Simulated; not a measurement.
# MgH2 (triplet): correlated methods under varied settings at angle H2–Mg1–H3 = 70.2°

What do other methods and options give for MgH2 (triplet) at this geometry, and how long do they take?

Computed with an electronic-structure code, Gaussian basis. Level: the settings change from run to run.

12 further runs of the same task are left out: 1 for a known fault of the program, 9 that didn't finish, 2 set aside as unsound or not needed. Runs told in other sessions of the task aren't counted.

## Step 1: What is computed

The geometry derives from a PBE0/def2-TZVP stationary point (not a proven minimum). One angle is set to the value named; bond lengths are kept.

3 atoms, charge 0, spin multiplicity 3.

Atoms are counted from 1 here; the program's logs count them from 0.

Bond lengths: Mg1–H2 1.997 Å, Mg1–H3 1.997 Å. Angles: H2–Mg1–H3 70.2°.

## Step 2: CISDT/def2-TZVP

in.yaml

```yaml
crystal:
  periodic: [false, false, false]
  atoms:
    - {symbol: Mg, position_ang: [0.000000, 0.000000, -0.125137]}
    - {symbol: H, position_ang: [0.000000, 1.148311, 1.508744]}
    - {symbol: H, position_ang: [0.000000, -1.148311, 1.508744]}
basis:
  gaussian: {orbitals: def2-TZVP}
magnetization: {spin_polarized: false, initial_magnetization: 2}
correlation: {active_space: {ras: {orbitals: [1, 2, 36], electrons: 4, max_holes: 3, max_particles: 3}, fixed_orbitals: true}}
accuracy: high
output: {forces: true}
```

Launch:

```console
$ dft run in.yaml --threads 1 --pin off --events-out ev --progress --plain --max-ram 2393MiB
```

Output:

```text
Functional definition: HF
  name "HF"
  cite "Fock, Z. Phys. 61, 126 (1930) doi:10.1007/BF01340294"
  parent pbe
  exchange = exact_x
  correlation = 0
748 factors; integrals over basis functions are off by at most 3.3e-9 eV
mean field evaluation 1: about -5459.0522 eV, gradient 4.4e0 eV
mean field evaluation 2: about -5459.0564 eV, gradient 4.4e0 eV
mean field evaluation 4: about -5459.3701 eV, gradient 5.8e-1 eV
mean field evaluation 8: about -5459.3859 eV, gradient 2.0e-3 eV
mean field evaluation 16: about -5459.3859 eV, gradient 4.1e-4 eV
mean field evaluation 32: about -5459.4247 eV, gradient 6.9e-1 eV
mean field -5459.43291018 eV, -200.6304589125 hartree, gradient 1.3e-8 eV, S^2 2.000000; 4 other end points of the search recorded, 0 dependent functions left out
reference -5459.43291018 eV, -200.6304589125 hartree; 8, 6 occupied and 36, 38 virtual orbitals, 748 factors
state -5461.01395117 eV, -200.6885610974 hartree
the calculation of the forces begins
WARN: the results are in doubt because the forces break the atoms' symmetry
Total energy: -5461.01395117 eV, -200.6885610974 hartree
Atom 0 at     0.000000     0.000000    -0.125137 Å, force     0.000000     0.000504     0.436511 eV/Å
Atom 1 at     0.000000     1.148311     1.508744 Å, force     0.000000    -0.488090    -0.218614 eV/Å
Atom 2 at     0.000000    -1.148311     1.508744 Å, force    -0.000000     0.487586    -0.217897 eV/Å
Dipole moment:     0.000000    -0.000049    -0.155649 e Å
In doubt: the forces break the atoms' symmetry
```

Run time: 1.6 s. Hardware: 1 thread of INTEL XEON PLATINUM 8581C at 2.10GHz, shared host.

From the report: 80,703 determinants. The program marks this result as in doubt; its last lines say why.

## Step 3: HF (UHF)/6-31++G**

in.yaml

```yaml
crystal:
  periodic: [false, false, false]
  atoms:
    - {symbol: Mg, position_ang: [0.000000, 0.000000, -0.125137]}
    - {symbol: H, position_ang: [0.000000, 1.148311, 1.508744]}
    - {symbol: H, position_ang: [0.000000, -1.148311, 1.508744]}
basis:
  gaussian: {orbitals: "6-31++G**", point_charges: [{charge: 1.00, position_ang: [4.753, -0.123, -0.622]}]}
magnetization: {spin_polarized: true, initial_magnetization: 2}
hamiltonian: {xc: hf}
output: {orbitals: {seedname: orbitals}}
```

Same command.

Output:

```text
Functional definition: HF
  name "HF"
  cite "Fock, Z. Phys. 61, 126 (1930) doi:10.1007/BF01340294"
  parent pbe
  exchange = exact_x
  correlation = 0
287 factors; integrals over basis functions are off by at most 6.3e-4 eV
mean field evaluation 1: about -5458.8312 eV, gradient 4.9e0 eV
mean field evaluation 2: about -5458.8495 eV, gradient 4.9e0 eV
mean field evaluation 4: about -5459.4302 eV, gradient 5.4e-1 eV
mean field evaluation 8: about -5459.4422 eV, gradient 8.4e-3 eV
mean field evaluation 16: about -5459.4062 eV, gradient 5.5e-1 eV
mean field evaluation 32: about -5459.4382 eV, gradient 2.0e-1 eV
mean field -5459.44219929 eV, -200.6308002812 hartree, gradient 2.6e-5 eV, S^2 2.064999; 0 other end points of the search recorded, 0 dependent functions left out
reference -5459.44219929 eV, -200.6308002812 hartree; 8, 6 occupied and 27, 29 virtual orbitals, 287 factors
Total energy: -5459.44219929 eV, -200.6308002812 hartree
```

It took 0.18 s on 1 thread of INTEL XEON PLATINUM 8581C at 2.10GHz, shared host.

From the report: ⟨S²⟩ of the determinant 2.065 (pure triplet: 2.00).

## Step 4: MRCISD+Q(4,5)/cc-pVDZ

in.yaml

```yaml
crystal:
  periodic: [false, false, false]
  atoms:
    - {symbol: Mg, position_ang: [0.000000, 0.000000, -0.125137]}
    - {symbol: H, position_ang: [0.000000, 1.148311, 1.508744]}
    - {symbol: H, position_ang: [0.000000, -1.148311, 1.508744]}
basis:
  gaussian: {orbitals: cc-pVDZ}
magnetization: {spin_polarized: false, initial_magnetization: 2}
correlation: {method: fic_mrcisd_q, electrons: outside_noble_gas, active_space: {window: {electrons: 4, orbitals: 5}}}
```

Same command.

Output:

```text
Functional definition: HF
  name "HF"
  cite "Fock, Z. Phys. 61, 126 (1930) doi:10.1007/BF01340294"
  parent pbe
  exchange = exact_x
  correlation = 0
249 factors; integrals over basis functions are off by at most 1.3e-3 eV
mean field evaluation 1: about -5459.0581 eV, gradient 4.1e0 eV
mean field evaluation 2: about -5459.0766 eV, gradient 4.1e0 eV
mean field evaluation 4: about -5459.3707 eV, gradient 5.0e-1 eV
mean field evaluation 8: about -5459.3857 eV, gradient 1.6e-2 eV
mean field evaluation 16: about -5459.4247 eV, gradient 1.8e-2 eV
mean field evaluation 32: about -5459.3927 eV, gradient 7.2e-1 eV
mean field -5459.42472961 eV, -200.6301582821 hartree, gradient 1.6e-6 eV, S^2 2.000000; 4 other end points of the search recorded, 0 dependent functions left out
reference -5459.38573907 eV, -200.6287254061 hartree; 8, 6 occupied and 20, 22 virtual orbitals, 249 factors
state -5460.40071213 eV, -200.6660249784 hartree
contracted CI cycle   1: correlation 0.00000000 eV, 0.0000000000 hartree, residual 5.18e0 eV
contracted CI cycle   2: correlation -0.54994157 eV, -0.0202099800 hartree, residual 1.03e0 eV
contracted CI cycle   3: correlation -0.57869850 eV, -0.0212667776 hartree, residual 3.25e-1 eV
contracted CI cycle   4: correlation -0.58166949 eV, -0.0213759596 hartree, residual 1.29e-1 eV
contracted CI cycle   5: correlation -0.58215445 eV, -0.0213937813 hartree, residual 5.84e-2 eV
contracted CI cycle   6: correlation -0.58223854 eV, -0.0213968717 hartree, residual 1.47e-2 eV
contracted CI cycle   7: correlation -0.58224417 eV, -0.0213970788 hartree, residual 4.86e-3 eV
contracted CI cycle   8: correlation -0.58224468 eV, -0.0213970974 hartree, residual 1.16e-3 eV
contracted CI cycle   9: correlation -0.58224471 eV, -0.0213970985 hartree, residual 3.10e-4 eV
state -5460.40071213 eV, -200.6660249784 hartree; corrected -5460.99415793 eV, -200.6878337093 hartree
Total energy: -5460.99415793 eV, -200.6878337093 hartree
```

It took 0.6 s on 1 thread of INTEL XEON PLATINUM 8581C at 2.10GHz, shared host.

From the report: 48 determinants; active occupations 1.93, 1.01, 0.99, 0.04, 0.03.

## Step 5: BCCD(T) on ROHF/def2-SVPD

in.yaml

```yaml
crystal:
  periodic: [false, false, false]
  atoms:
    - {symbol: Mg, position_ang: [0.000000, 0.000000, -0.125137]}
    - {symbol: H, position_ang: [0.000000, 1.148311, 1.508744]}
    - {symbol: H, position_ang: [0.000000, -1.148311, 1.508744]}
basis:
  gaussian: {orbitals: def2-SVPD}
magnetization: {spin_polarized: false, initial_magnetization: 2}
correlation: {method: bccd_t, electrons: outside_noble_gas}
accuracy: high
```

Same command.

Output:

```text
Functional definition: HF
  name "HF"
  cite "Fock, Z. Phys. 61, 126 (1930) doi:10.1007/BF01340294"
  parent pbe
  exchange = exact_x
  correlation = 0
678 factors; integrals over basis functions are off by at most 3.4e-9 eV
mean field evaluation 1: about -5457.0546 eV, gradient 4.1e0 eV
mean field evaluation 2: about -5457.0634 eV, gradient 4.1e0 eV
mean field evaluation 4: about -5457.3880 eV, gradient 5.4e-1 eV
mean field evaluation 8: about -5457.4046 eV, gradient 2.1e-2 eV
mean field evaluation 16: about -5457.4046 eV, gradient 4.1e-4 eV
mean field evaluation 32: about -5457.4534 eV, gradient 3.5e-4 eV
mean field evaluation 64: about -5457.4046 eV, gradient 6.8e-7 eV
mean field evaluation 96: about -5455.0458 eV, gradient 1.5e0 eV
mean field evaluation 128: about -5454.8053 eV, gradient 6.7e-4 eV
mean field evaluation 160: about -5454.8053 eV, gradient 1.1e-2 eV
mean field evaluation 192: about -5454.8053 eV, gradient 6.6e-4 eV
mean field -5457.45344894 eV, -200.5577150537 hartree, gradient 3.4e-8 eV, S^2 2.000000; 8 other end points of the search recorded, 0 dependent functions left out
determinant -5457.45344894 eV, -200.5577150537 hartree, with singles and doubles -5459.01590854 eV, -200.6151343851 hartree
determinant -5457.40460766 eV, -200.5559201698 hartree, with singles and doubles -5459.06793155 eV, -200.6170461954 hartree
determinant -5454.90452719 eV, -200.4640439072 hartree, with singles and doubles -5456.61219535 eV, -200.5267995546 hartree
determinant -5454.80529070 eV, -200.4603970334 hartree, with singles and doubles -5456.65210760 eV, -200.5282663026 hartree
determinant -5454.43258256 eV, -200.4467002620 hartree, with singles and doubles -5456.58038473 eV, -200.5256305358 hartree
determinant -5457.45344894 eV, -200.5577150537 hartree, with singles and doubles -5459.02592328 eV, -200.6155024199 hartree
determinant -5457.40460766 eV, -200.5559201698 hartree, with singles and doubles -5459.04180597 eV, -200.6160860979 hartree
determinant -5457.45344894 eV, -200.5577150537 hartree, with singles and doubles -5459.02877977 eV, -200.6156073941 hartree
determinant -5457.40460766 eV, -200.5559201698 hartree, with singles and doubles -5459.04204447 eV, -200.6160948627 hartree
mean field evaluation 224: about -5457.3920 eV, gradient 9.4e-2 eV
5 core orbitals not correlated: weight in the atoms' cores, before any rotation towards them, 1.000 or more for the frozen orbitals, at most 0.000 for the correlated occupied ones
reference -5457.40460766 eV, -200.5559201698 hartree; 3, 1 occupied and 29, 31 virtual orbitals, 678 factors
second order -1.01788255 eV of doubles, -0.18815324 eV of singles
cycle   1  -1.64475399 eV  change   -7.3e-3 eV  update   4.1e-3
cycle   2  -1.64289646 eV  change    1.9e-3 eV  update   2.0e-3
cycle   3  -1.64157923 eV  change    1.3e-3 eV  update   9.4e-4
cycle   4  -1.64115091 eV  change    4.3e-4 eV  update   3.7e-4
cycle   5  -1.64112063 eV  change    3.0e-5 eV  update   1.2e-4
cycle   6  -1.64115889 eV  change   -3.8e-5 eV  update   4.8e-5
cycle   7  -1.64117768 eV  change   -1.9e-5 eV  update   1.5e-5
cycle   8  -1.64118032 eV  change   -2.6e-6 eV  update   4.5e-6
cycle   9  -1.64118039 eV  change   -6.6e-8 eV  update   1.4e-6
cycle  10  -1.64118026 eV  change    1.3e-7 eV  update   4.8e-7
cycle  11  -1.64118027 eV  change   -1.5e-8 eV  update   1.8e-7
cycle  12  -1.64118024 eV  change    3.4e-8 eV  update   8.6e-8
cycle  13  -1.64118020 eV  change    3.8e-8 eV  update   4.3e-8
cycle  14  -1.64118020 eV  change    3.8e-9 eV  update   2.5e-8
cycle  15  -1.64118026 eV  change   -6.0e-8 eV  update   1.1e-7
cycle  16  -1.64118026 eV  change   -5.4e-9 eV  update   3.4e-8
cycle  17  -1.64118026 eV  change    1.4e-9 eV  update   9.8e-9
cycle  18  -1.64118026 eV  change   4.9e-10 eV  update   3.3e-9
cycle  19  -1.64118026 eV  change  -4.2e-10 eV  update   1.2e-9
cycle  20  -1.64118026 eV  change  -1.1e-10 eV  update  3.8e-10
perturbative correction -0.02831646 eV, -0.0010406106 hartree
Total energy: -5459.07410438 eV, -200.6172730426 hartree
```

It took 1.8 s on 1 thread of INTEL XEON PLATINUM 8581C at 2.10GHz, shared host.

From the report: correlation -1.6695 eV; largest double amplitude 0.08.

## Step 6: CCSDT on UHF/def2-TZVP

in.yaml

```yaml
crystal:
  periodic: [false, false, false]
  atoms:
    - {symbol: Mg, position_ang: [0.000000, 0.000000, -0.125137]}
    - {symbol: H, position_ang: [0.000000, 1.148311, 1.508744]}
    - {symbol: H, position_ang: [0.000000, -1.148311, 1.508744]}
basis:
  gaussian: {orbitals: def2-TZVP}
magnetization: {spin_polarized: true, initial_magnetization: 2}
correlation: {method: ccsdt, electrons: outside_noble_gas}
scf: {lower_state_search: full}
```

The command is unchanged.

Output:

```text
Functional definition: HF
  name "HF"
  cite "Fock, Z. Phys. 61, 126 (1930) doi:10.1007/BF01340294"
  parent pbe
  exchange = exact_x
  correlation = 0
664 factors; integrals over basis functions are off by at most 2.0e-7 eV
mean field evaluation 1: about -5459.1867 eV, gradient 5.0e0 eV
mean field evaluation 2: about -5459.1906 eV, gradient 5.0e0 eV
mean field evaluation 4: about -5459.7417 eV, gradient 6.9e-1 eV
mean field evaluation 8: about -5459.7560 eV, gradient 1.6e-3 eV
mean field evaluation 16: about -5458.7743 eV, gradient 4.6e0 eV
mean field evaluation 32: about -5459.7510 eV, gradient 2.3e-1 eV
mean field evaluation 64: about -5459.7560 eV, gradient 2.5e-6 eV
mean field evaluation 96: about -5457.0253 eV, gradient 1.3e-2 eV
mean field -5459.75600486 eV, -200.6423324232 hartree, gradient 2.5e-6 eV, S^2 2.065280; 7 other end points of the search recorded, 0 dependent functions left out
determinant -5459.75600486 eV, -200.6423324232 hartree, with singles and doubles -5461.00344751 eV, -200.6881750949 hartree
determinant -5457.02535558 eV, -200.5419829129 hartree, with singles and doubles -5458.56156572 eV, -200.5984375943 hartree
determinant -5456.67984993 eV, -200.5292858147 hartree, with singles and doubles -5458.47615156 eV, -200.5952986818 hartree
5 core orbitals not correlated: weight in the atoms' cores, before any rotation towards them, 1.000 or more for the frozen orbitals, at most 0.000 for the correlated occupied ones
reference -5459.75600486 eV, -200.6423324232 hartree; 3, 1 occupied and 36, 38 virtual orbitals, 664 factors
second order -0.79421766 eV of doubles, -0.00000000 eV of singles
cycle   1  -1.00792562 eV  change   -2.1e-1 eV  update   5.9e-2
cycle   2  -1.22164923 eV  change   -2.1e-1 eV  update   3.6e-2
cycle   3  -1.24978168 eV  change   -2.8e-2 eV  update   1.3e-2
cycle   4  -1.26060968 eV  change   -1.1e-2 eV  update   4.7e-3
cycle   5  -1.26124954 eV  change   -6.4e-4 eV  update   2.2e-3
cycle   6  -1.26104396 eV  change    2.1e-4 eV  update   8.3e-4
cycle   7  -1.26186591 eV  change   -8.2e-4 eV  update   3.3e-4
cycle   8  -1.26160834 eV  change    2.6e-4 eV  update   1.2e-4
cycle   9  -1.26155156 eV  change    5.7e-5 eV  update   4.9e-5
cycle  10  -1.26158828 eV  change   -3.7e-5 eV  update   1.7e-5
cycle  11  -1.26158844 eV  change   -1.6e-7 eV  update   6.5e-6
cycle  12  -1.26158426 eV  change    4.2e-6 eV  update   2.9e-6
cycle  13  -1.26158319 eV  change    1.1e-6 eV  update   1.1e-6
cycle  14  -1.26158387 eV  change   -6.8e-7 eV  update   4.8e-7
cycle  15  -1.26158374 eV  change    1.3e-7 eV  update   1.4e-7
Total energy: -5461.01758860 eV, -200.6886947705 hartree
```

It took 2.6 s on 1 thread of INTEL XEON PLATINUM 8581C at 2.10GHz, shared host.

From the report: ⟨S²⟩ of the determinant 2.065 (pure triplet: 2.00); correlation -1.2616 eV; T1 0.032; largest double amplitude 0.12.

## Step 7: CASSCF(4,9)/cc-pVDZ

in.yaml

```yaml
crystal:
  periodic: [false, false, false]
  atoms:
    - {symbol: Mg, position_ang: [0.000000, 0.000000, -0.125137]}
    - {symbol: H, position_ang: [0.000000, 1.148311, 1.508744]}
    - {symbol: H, position_ang: [0.000000, -1.148311, 1.508744]}
basis:
  gaussian: {orbitals: cc-pVDZ}
magnetization: {spin_polarized: false, initial_magnetization: 2}
correlation: {active_space: {window: {electrons: 4, orbitals: 9}}}
```

The command is unchanged.

Output:

```text
Functional definition: HF
  name "HF"
  cite "Fock, Z. Phys. 61, 126 (1930) doi:10.1007/BF01340294"
  parent pbe
  exchange = exact_x
  correlation = 0
249 factors; integrals over basis functions are off by at most 1.3e-3 eV
mean field evaluation 1: about -5459.0581 eV, gradient 4.1e0 eV
mean field evaluation 2: about -5459.0766 eV, gradient 4.1e0 eV
mean field evaluation 4: about -5459.3707 eV, gradient 5.0e-1 eV
mean field evaluation 8: about -5459.3857 eV, gradient 1.6e-2 eV
mean field evaluation 16: about -5459.4247 eV, gradient 1.8e-2 eV
mean field evaluation 32: about -5459.3927 eV, gradient 7.2e-1 eV
mean field -5459.42472961 eV, -200.6301582821 hartree, gradient 1.6e-6 eV, S^2 2.000000; 4 other end points of the search recorded, 0 dependent functions left out
reference -5459.42472961 eV, -200.6301582821 hartree; 8, 6 occupied and 20, 22 virtual orbitals, 249 factors
state -5460.71056893 eV, -200.6774120056 hartree
Total energy: -5460.71056893 eV, -200.6774120056 hartree
```

It took 4 s on 1 thread of INTEL XEON PLATINUM 8581C at 2.10GHz, shared host.

From the report: 1,296 determinants; active occupations 1.92, 1.01, 0.98, 0.04, 0.03, 0.01, 0.01, 0.00, 0.00.

## Step 8: All runs side by side

 † marks a result that the program doubts.

```csv
level,correlated,functions,energy (eV),time
CISDT/def2-TZVP †,outside noble gas,44,-5461.0140,1.6 s
HF (UHF)/6-31++G** (beside a point charge),,35,-5459.4422,0.18 s
"MRCISD+Q(4,5)/cc-pVDZ",outside noble gas,28,-5460.9942,0.6 s
BCCD(T) on ROHF/def2-SVPD,outside noble gas,37,-5459.0741,1.8 s
CCSDT on UHF/def2-TZVP,outside noble gas,44,-5461.0176,2.6 s
"CASSCF(4,9)/cc-pVDZ",,28,-5460.7106,4 s
```

## Step 9: Results

| quantity | value |
| --- | --- |
| runs | 6 |
| quickest | HF (UHF)/6-31++G** (beside a point charge), 0.18 s |
| slowest | CASSCF(4,9)/cc-pVDZ, 4 s |

**Reading.** Total energies in different bases, with other cores or another treatment of relativity can't be set against each other. CASSCF(4,9)/cc-pVDZ took 22 times as long as HF (UHF)/6-31++G** (beside a point charge); the jobs differ in more than the method.

Hardware used for the timed runs behind this: one thread of Intel Xeon Platinum 8581C. The machines were shared, and the program was a development build.
